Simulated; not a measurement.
# AlPH (doublet): one geometry, many settings at scale of all distances = 1.520, part 2 of 2

Gaussian basis; the settings change from run to run. The steps go on from the part before.

## (7) CCSD/6-31G

The input, in.yaml:

```yaml
crystal:
  periodic: [false, false, false]
  atoms:
    - {symbol: Al, position_ang: [0.000000, 0.000000, 0.285152]}
    - {symbol: P, position_ang: [0.000000, 0.000000, -2.974032]}
    - {symbol: H, position_ang: [0.000000, 0.000000, 2.688880]}
basis:
  gaussian: {orbitals: 6-31G, point_charges: [{charge: 0.50, position_ang: [3.548, 0.578, 0.746]}]}
magnetization: {spin_polarized: true, initial_magnetization: 1}
hamiltonian: {xc: {name: B3LYP}}
correlation: {method: ccsd, electrons: outside_noble_gas}
```

Run with:

```sh
$ dft run in.yaml --threads 1 --pin off --events-out ev --progress --plain --max-ram 2393MiB
```

Output, shortened:

```text
Functional definition: B3LYP
  name "B3LYP"
  cite "Stephens, Devlin, Chabalowski & Frisch, J. Phys. Chem. 98, 11623 (1994) doi:10.1021/j100096a001"
  cite "Becke, Phys. Rev. A 38, 3098 (1988) doi:10.1103/PhysRevA.38.3098"
  cite "Lee, Yang & Parr, Phys. Rev. B 37, 785 (1988) doi:10.1103/PhysRevB.37.785"
  cite "Vosko, Wilk & Nusair, Can. J. Phys. 58, 1200 (1980) doi:10.1139/p80-159"
[...]
310 factors; integrals over basis functions are off by at most 1.4e-4 eV
[...]
mean field -15896.32216461 eV, -584.1790646354 hartree, gradient 3.1e-6 eV, S^2 1.771398; 13 other end points of the search recorded, 0 dependent functions left out
10 core orbitals not correlated: weight in the atoms' cores, before any rotation towards them, 1.000 or more for the frozen orbitals, at most 0.000 for the correlated occupied ones
reference -15864.49182999 eV, -583.0093214132 hartree; 5, 4 occupied and 13, 14 virtual orbitals, 310 factors
second order -1.67305370 eV of doubles, -0.23351840 eV of singles
cycle   1  -2.28907347 eV  change   -3.8e-1 eV  update   9.3e-2
[...]
cycle  33  -3.07777230 eV  change    1.7e-6 eV  update   8.9e-7
WARN: the results are in doubt because among natural orbitals full CI differs from the method by +0.727 eV
Total energy: -15867.56960229 eV, -583.1224274591 hartree
In doubt: among natural orbitals full CI differs from the method by +0.727 eV
```

It took 10 s on 1 thread of Arm Neoverse V1, shared host.

From the report: ⟨S²⟩ of the determinant 1.771 (pure doublet: 0.75); correlation -3.0778 eV; T1 0.056; largest double amplitude 0.41. The determinant is far from a pure spin state, so its energy mixes those of several spin states (harmless only where they are near-degenerate, as at dissociation). The orbitals are Kohn-Sham ones, so correlation energy and T1 don't compare with those on Hartree-Fock orbitals. The program marks this result as in doubt; its last lines say why.

## (8) MRCISD+Q(5,8)/6-31G

The input, in.yaml:

```yaml
crystal:
  periodic: [false, false, false]
  atoms:
    - {symbol: Al, position_ang: [0.000000, 0.000000, 0.285152]}
    - {symbol: P, position_ang: [0.000000, 0.000000, -2.974032]}
    - {symbol: H, position_ang: [0.000000, 0.000000, 2.688880]}
basis:
  gaussian: {orbitals: 6-31G}
magnetization: {spin_polarized: false, initial_magnetization: 1}
correlation: {method: fic_mrcisd_q, electrons: outside_noble_gas, active_space: {window: {electrons: 5, orbitals: 8}}}
```

Launched as before.

Output, shortened:

```text
Functional definition: HF
  name "HF"
  cite "Fock, Z. Phys. 61, 126 (1930) doi:10.1007/BF01340294"
  parent pbe
[...]
310 factors; integrals over basis functions are off by at most 1.4e-4 eV
[...]
mean field -15864.08610285 eV, -582.9944112160 hartree, gradient 8.1e-6 eV, S^2 0.750000; 15 other end points of the search recorded, 0 dependent functions left out
reference -15864.08610285 eV, -582.9944112160 hartree; 15, 14 occupied and 13, 14 virtual orbitals, 310 factors
state -15865.80393429 eV, -583.0575403570 hartree
contracted CI cycle   1: correlation 0.00000000 eV, 0.0000000000 hartree, residual 5.88e0 eV
contracted CI cycle   2: correlation -1.06135171 eV, -0.0390039559 hartree, residual 1.31e0 eV
contracted CI cycle   3: correlation -1.16091161 eV, -0.0426627149 hartree, residual 7.66e-1 eV
contracted CI cycle   4: correlation -1.21155402 eV, -0.0445237889 hartree, residual 7.89e-1 eV
[...]
contracted CI cycle   7: correlation -1.39475898 eV, -0.0512564473 hartree, residual 1.79e-2 eV
contracted CI cycle   8: correlation -1.39476692 eV, -0.0512567388 hartree, residual 7.47e-3 eV
contracted CI cycle   9: correlation -1.39476835 eV, -0.0512567915 hartree, residual 3.63e-3 eV
contracted CI cycle  10: correlation -1.39476867 eV, -0.0512568031 hartree, residual 1.65e-3 eV
contracted CI cycle  11: correlation -1.39476874 eV, -0.0512568059 hartree, residual 7.43e-4 eV
state -15865.66083480 eV, -583.0522815479 hartree; corrected -15867.15128119 eV, -583.1070544424 hartree
state -15865.70788042 eV, -583.0540104423 hartree; corrected -15867.33904841 eV, -583.1139547603 hartree
the orbitals are reached from a further start. From the first start the search ends at -15865.80390243 eV, -583.0575391862 hartree
WARN: the results are in doubt because another end's mean lies 0.096 eV lower, and its corrected mean 0.046 eV higher
Total energy: -15867.33904841 eV, -583.1139547603 hartree
In doubt: another end's mean lies 0.096 eV lower, and its corrected mean 0.046 eV higher
```

Wall time 15 s (1 thread of Arm Neoverse V1, shared host).

From the report: 402 determinants; active occupations 1.68, 1.53, 1.00, 0.45, 0.28, 0.06, 0.00, 0.00. The program marks this result as in doubt; its last lines say why.

## (9) MP2 on ROHF/6-31G

Edit in.yaml of step 8 so:

```diff
@@ -9,2 +9,2 @@
 magnetization: {spin_polarized: false, initial_magnetization: 1}
-correlation: {method: fic_mrcisd_q, electrons: outside_noble_gas, active_space: {window: {electrons: 5, orbitals: 8}}}
+correlation: {method: mp2, electrons: all}
```

The command is unchanged.

Output, shortened:

```text
Functional definition: HF
  name "HF"
  cite "Fock, Z. Phys. 61, 126 (1930) doi:10.1007/BF01340294"
  parent pbe
[...]
310 factors; integrals over basis functions are off by at most 1.4e-4 eV
[...]
mean field -15864.08610285 eV, -582.9944112160 hartree, gradient 8.1e-6 eV, S^2 0.750000; 15 other end points of the search recorded, 0 dependent functions left out
[...]
unrestricted determinant -15865.46511532 eV, -583.0450889894 hartree, S^2 2.7253
reference -15864.08610285 eV, -582.9944112160 hartree; 15, 14 occupied and 13, 14 virtual orbitals, 310 factors
second order -1.90355005 eV of doubles, -0.00392296 eV of singles
Total energy: -15865.99357586 eV, -583.0645095562 hartree
```

Run time: 0.69 s. Hardware: 1 thread of Arm Neoverse V1, shared host.

## (10) CCSDT on UHF/def2-SVP

The input, in.yaml:

```yaml
crystal:
  periodic: [false, false, false]
  atoms:
    - {symbol: Al, position_ang: [0.000000, 0.000000, 0.285152]}
    - {symbol: P, position_ang: [0.000000, 0.000000, -2.974032]}
    - {symbol: H, position_ang: [0.000000, 0.000000, 2.688880]}
basis:
  gaussian: {orbitals: def2-SVP}
magnetization: {spin_polarized: true, initial_magnetization: 1}
correlation: {method: ccsdt, electrons: outside_noble_gas}
accuracy: high
```

The command is unchanged.

Output, shortened:

```text
Functional definition: HF
  name "HF"
  cite "Fock, Z. Phys. 61, 126 (1930) doi:10.1007/BF01340294"
  parent pbe
[...]
655 factors; integrals over basis functions are off by at most 3.9e-9 eV
[...]
mean field -15861.32421107 eV, -582.8929135652 hartree, gradient 2.5e-8 eV, S^2 2.739485; 26 other end points of the search recorded, 0 dependent functions left out
determinant -15861.32421107 eV, -582.8929135652 hartree, with singles and doubles -15864.86839835 eV, -583.0231600455 hartree
determinant -15861.31126223 eV, -582.8924377041 hartree, with singles and doubles -15865.35115278 eV, -583.0409009432 hartree
determinant -15861.18055531 eV, -582.8876343132 hartree, with singles and doubles -15865.26635902 eV, -583.0377848301 hartree
determinant -15860.46444126 eV, -582.8613176072 hartree, with singles and doubles -15864.10756891 eV, -582.9952000790 hartree
[...]
determinant -15861.32421107 eV, -582.8929135652 hartree, with singles and doubles -15864.89153859 eV, -583.0240104336 hartree
determinant -15861.31126223 eV, -582.8924377041 hartree, with singles and doubles -15865.38303156 eV, -583.0420724671 hartree
determinant -15861.18055531 eV, -582.8876343132 hartree, with singles and doubles -15865.33659925 eV, -583.0403661109 hartree
10 core orbitals not correlated: weight in the atoms' cores, before any rotation towards them, 1.000 or more for the frozen orbitals, at most 0.000 for the correlated occupied ones
reference -15861.18055531 eV, -582.8876343132 hartree; 5, 4 occupied and 26, 27 virtual orbitals, 655 factors
second order -2.71630250 eV of doubles, -0.00000000 eV of singles
cycle   1  -3.40266284 eV  change   -6.9e-1 eV  update   9.9e-2
[...]
cycle  62  -4.92219455 eV  change  -2.8e-10 eV  update  3.8e-10
WARN: the results are in doubt because among natural orbitals full CI differs from the method by +1.288 eV
Total energy: -15866.10274986 eV, -583.0685216267 hartree
In doubt: among natural orbitals full CI differs from the method by +1.288 eV
```

Run time: 26 s. Hardware: 1 thread of Arm Neoverse V1, shared host.

From the report: ⟨S²⟩ of the determinant 2.037 (pure doublet: 0.75); correlation -4.9222 eV; T1 0.054; largest double amplitude 0.64. The determinant is far from a pure spin state, so its energy mixes those of several spin states (harmless only where they are near-degenerate, as at dissociation). The program marks this result as in doubt; its last lines say why.

## (11) The runs in one table

Where basis and cores are those of an earlier FCI/6-31G run (-15867.3389 eV), and the state is the same kind, the miss against it is given. † marks a result that the program doubts.

```
                                                  level         correlated  functions  energy (eV)  from FCI (meV)    time
              BCCD on UHF/def2-mTZVP (relativity set) †  outside noble gas         47  -15901.0705                    15 s
                                       CASCI(1,3)/6-31G                            28  -15864.0862          3252.8   1.2 s
                                    BCCD on ROHF/STO-3G            valence         19  -15679.9733                  0.66 s
                                    MRCISD+Q(5,4)/6-31G                all         28  -15867.3434                   3.7 s
    CCSD(T) on ROHF/6-31++G** (beside a point charge) †            valence         52  -15869.3547                     8 s
CCSD/6-31G (beside a point charge, on B3LYP orbitals) †  outside noble gas         28  -15867.5696                    10 s
                                  MRCISD+Q(5,8)/6-31G †  outside noble gas         28  -15867.3390            -0.1    15 s
                                      MP2 on ROHF/6-31G                all         28  -15865.9936                  0.69 s
                                CCSDT on UHF/def2-SVP †  outside noble gas         41  -15866.1027                    26 s
```

## (12) Summary of results

This closing draws on all 2 parts.

```
quantity                          value
    runs                              9
quickest    BCCD on ROHF/STO-3G, 0.66 s
 slowest  CCSDT on UHF/def2-SVP †, 26 s
```

In words: Total energies in different bases, with other cores or another treatment of relativity can't be set against each other. CCSDT on UHF/def2-SVP † took 39 times as long as BCCD on ROHF/STO-3G; the jobs differ in more than the method. Hartree-Fock, CASSCF and CASCI lack dynamic correlation by design.
